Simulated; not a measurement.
# P2H4 (triplet): one geometry, many settings, part 2 of 2

Gaussian basis; the settings change from run to run. Earlier steps stand in the parts before.

## (8) CISD/6-31G

The input, in.yaml:

```yaml
crystal:
  periodic: [false, false, false]
  atoms:
    - {symbol: P, position_ang: [-0.131922, 0.000000, 1.106074]}
    - {symbol: P, position_ang: [0.131922, 0.000000, -1.106074]}
    - {symbol: H, position_ang: [0.834303, -1.022760, 1.311716]}
    - {symbol: H, position_ang: [0.834305, 1.022759, 1.311716]}
    - {symbol: H, position_ang: [-0.834305, -1.022759, -1.311716]}
    - {symbol: H, position_ang: [-0.834303, 1.022760, -1.311716]}
basis:
  gaussian: {orbitals: 6-31G}
magnetization: {spin_polarized: false, initial_magnetization: 2}
correlation: {active_space: {ras: {orbitals: [6, 2, 16], electrons: 14, max_holes: 2, max_particles: 2}, fixed_orbitals: true}}
scf: {lower_state_search: off}
```

The run is started by

```sh
> dft run in.yaml --threads 1 --pin off --events-out ev --progress --plain --max-ram 2393MiB
```

Output:

```text
Functional definition: HF
  name "HF"
  cite "Fock, Z. Phys. 61, 126 (1930) doi:10.1007/BF01340294"
  parent pbe
  exchange = exact_x
  correlation = 0
these checks for a lower state are left out or cut short: stability, starts, cluster_reference, orbital_swaps, neighbouring_geometries, increment
408 factors; integrals over basis functions are off by at most 2.4e-4 eV
mean field evaluation 1: about -18597.7222 eV, gradient 1.0e1 eV
mean field evaluation 2: about -18597.7335 eV, gradient 1.0e1 eV
mean field evaluation 4: about -18598.6595 eV, gradient 9.5e-1 eV
mean field evaluation 8: about -18598.6910 eV, gradient 1.5e-2 eV
mean field -18598.69101486 eV, -683.4892881506 hartree, gradient 3.1e-6 eV, S^2 2.000000; 0 other end points of the search recorded, 0 dependent functions left out
reference -18598.69101486 eV, -683.4892881506 hartree; 18, 16 occupied and 16, 18 virtual orbitals, 408 factors
state -18602.37198286 eV, -683.6245612296 hartree
Total energy: -18602.37198286 eV, -683.6245612296 hartree
Checks for a lower state left out: stability, starts, cluster_reference, orbital_swaps, neighbouring_geometries, increment
```

It took 6 s on 1 thread of Intel Xeon at 2.50GHz, shared host.

From the report: 20,436 determinants.

## (9) CCSD on ROHF/cc-pVDZ

Changes to in.yaml since step 8:

```diff
@@ -10,5 +10,4 @@
 basis:
-  gaussian: {orbitals: 6-31G}
+  gaussian: {orbitals: cc-pVDZ}
 magnetization: {spin_polarized: false, initial_magnetization: 2}
-correlation: {active_space: {ras: {orbitals: [6, 2, 16], electrons: 14, max_holes: 2, max_particles: 2}, fixed_orbitals: true}}
-scf: {lower_state_search: off}
+correlation: {method: ccsd, electrons: outside_noble_gas}
```

The command is unchanged.

Output:

```text
Functional definition: HF
  name "HF"
  cite "Fock, Z. Phys. 61, 126 (1930) doi:10.1007/BF01340294"
  parent pbe
  exchange = exact_x
  correlation = 0
556 factors; integrals over basis functions are off by at most 1.2e-3 eV
mean field evaluation 1: about -18601.1008 eV, gradient 1.1e1 eV
mean field evaluation 2: about -18601.1112 eV, gradient 1.1e1 eV
mean field evaluation 4: about -18602.3035 eV, gradient 1.2e0 eV
mean field evaluation 8: about -18602.3354 eV, gradient 5.3e-4 eV
mean field evaluation 16: about -18602.3265 eV, gradient 1.6e-1 eV
mean field evaluation 32: about -18600.5316 eV, gradient 1.6e-3 eV
mean field evaluation 64: about -18599.1265 eV, gradient 5.9e-1 eV
mean field -18602.33542867 eV, -683.6232178877 hartree, gradient 2.9e-6 eV, S^2 2.000000; 6 other end points of the search recorded, 0 dependent functions left out
mean field evaluation 96: about -18602.4706 eV, gradient 1.5e-4 eV
determinant -18602.33542867 eV, -683.6232178877 hartree, with singles and doubles -18610.26227058 eV, -683.9145239549 hartree
determinant -18600.53162664 eV, -683.5569293860 hartree, with singles and doubles -18609.04637807 eV, -683.8698407295 hartree
determinant -18600.17111765 eV, -683.5436809248 hartree, with singles and doubles -18608.67350332 eV, -683.8561378350 hartree
determinant -18600.03546164 eV, -683.5386956585 hartree, with singles and doubles -18608.66545626 eV, -683.8558421111 hartree
determinant -18599.11784833 eV, -683.5049739911 hartree, with singles and doubles -18607.32352834 eV, -683.8065271698 hartree
10 core orbitals not correlated: weight in the atoms' cores, before any rotation towards them, 1.000 or more for the frozen orbitals, at most 0.000 for the correlated occupied ones
reference -18602.33542867 eV, -683.6232178877 hartree; 8, 6 occupied and 38, 40 virtual orbitals, 556 factors
second order -6.61139302 eV of doubles, -0.08154066 eV of singles
cycle   1  -7.92685431 eV  change   -1.2e-5 eV  update   1.6e-3
cycle   2  -7.92742652 eV  change   -5.7e-4 eV  update   1.2e-3
cycle   3  -7.92701588 eV  change    4.1e-4 eV  update   4.4e-4
cycle   4  -7.92711275 eV  change   -9.7e-5 eV  update   2.2e-4
cycle   5  -7.92740197 eV  change   -2.9e-4 eV  update   5.6e-5
cycle   6  -7.92746038 eV  change   -5.8e-5 eV  update   2.3e-5
cycle   7  -7.92744337 eV  change    1.7e-5 eV  update   1.1e-5
cycle   8  -7.92743694 eV  change    6.4e-6 eV  update   4.9e-6
Total energy: -18610.26286560 eV, -683.9145458217 hartree
```

Run time: 13 s. Hardware: 1 thread of Intel Xeon at 2.50GHz, shared host.

From the report: correlation -7.9274 eV; T1 0.025; largest double amplitude 0.06.

## (10) MP2 on UHF/cc-pVDZ

Changes to in.yaml since step 9:

```diff
@@ -10,4 +10,5 @@
 basis:
-  gaussian: {orbitals: cc-pVDZ}
-magnetization: {spin_polarized: false, initial_magnetization: 2}
-correlation: {method: ccsd, electrons: outside_noble_gas}
+  gaussian: {orbitals: cc-pVDZ, fitting: {mean_field: def2-universal-jkfit}}
+magnetization: {spin_polarized: true, initial_magnetization: 2}
+correlation: {method: mp2, electrons: valence}
+accuracy: high
```

Launched as before.

Output:

```text
Functional definition: HF
  name "HF"
  cite "Fock, Z. Phys. 61, 126 (1930) doi:10.1007/BF01340294"
  parent pbe
  exchange = exact_x
  correlation = 0
328 factors; integrals over basis functions are off by at most 3.9e-1 eV
mean field evaluation 1: about -18601.1565 eV, gradient 8.9e0 eV
mean field evaluation 2: about -18602.1436 eV, gradient 3.4e0 eV
mean field evaluation 4: about -18602.4449 eV, gradient 6.8e-1 eV
mean field evaluation 8: about -18602.4696 eV, gradient 8.6e-9 eV
mean field evaluation 16: about -18602.4675 eV, gradient 1.6e-1 eV
mean field -18602.46961917 eV, -683.6281492975 hartree, gradient 8.5e-9 eV, S^2 2.017724; 4 other end points of the search recorded, 0 dependent functions left out
10 core orbitals not correlated: weight in the atoms' cores, before any rotation towards them, 1.000 or more for the frozen orbitals, at most 0.000 for the correlated occupied ones
reference -18602.46961917 eV, -683.6281492975 hartree; 8, 6 occupied and 38, 40 virtual orbitals, 328 factors
second order -6.55657153 eV of doubles, -0.00000000 eV of singles
Total energy: -18609.02619070 eV, -683.8690988572 hartree
```

Wall time 2.1 s (1 thread of Intel Xeon at 2.50GHz, shared host).

From the report: ⟨S²⟩ of the determinant 2.018 (pure triplet: 2.00).

## (11) All runs side by side

Where basis and cores are those of an earlier UCCSDT(Q)/cc-pVDZ run (-18610.5698 eV), and the state is the same kind, the miss against it is given. † marks a result that the program doubts.

```
                                                                 level         correlated  functions  energy (eV)  from UCCSDT(Q) (meV)   time
                                                   CCSD on UHF/cc-pVDZ  outside noble gas         56  -18610.2664                 303.4   16 s
                                                CCSD(T) on UHF/cc-pVDZ            valence         56  -18610.5126                  57.2   16 s
                                               BCCD(T) on UHF/def2-SVP            valence         56  -18604.4327                         29 s
NEVPT4(SD)(4,6)/STO-3G (mean of several states, beside a point charge)  outside noble gas         22  -18392.5867                        4.4 s
                       BCCD(T) on ROHF/cc-pVDZ (beside a point charge)  outside noble gas         56  -18610.5781                         34 s
                                                   CASSCF(4,4)/6-31G †                            34  -18599.1687                        3.8 s
                                                            CISD/6-31G  outside noble gas         34  -18602.3720                          6 s
                                                  CCSD on ROHF/cc-pVDZ  outside noble gas         56  -18610.2629                 307.0   13 s
                                                    MP2 on UHF/cc-pVDZ            valence         56  -18609.0262                1543.6  2.1 s
```

## (12) What came out

The summary covers parts 1 to 2.

```
quantity                                                  value
    runs                                                      9
quickest                              MP2 on UHF/cc-pVDZ, 2.1 s
 slowest  BCCD(T) on ROHF/cc-pVDZ (beside a point charge), 34 s
```

In words: Total energies in different bases, with other cores or another treatment of relativity can't be set against each other. BCCD(T) on ROHF/cc-pVDZ (beside a point charge) took 16 times as long as MP2 on UHF/cc-pVDZ; the jobs differ in more than the method. Among the correlated runs with a miss given, it spans +57 to +1544 meV.
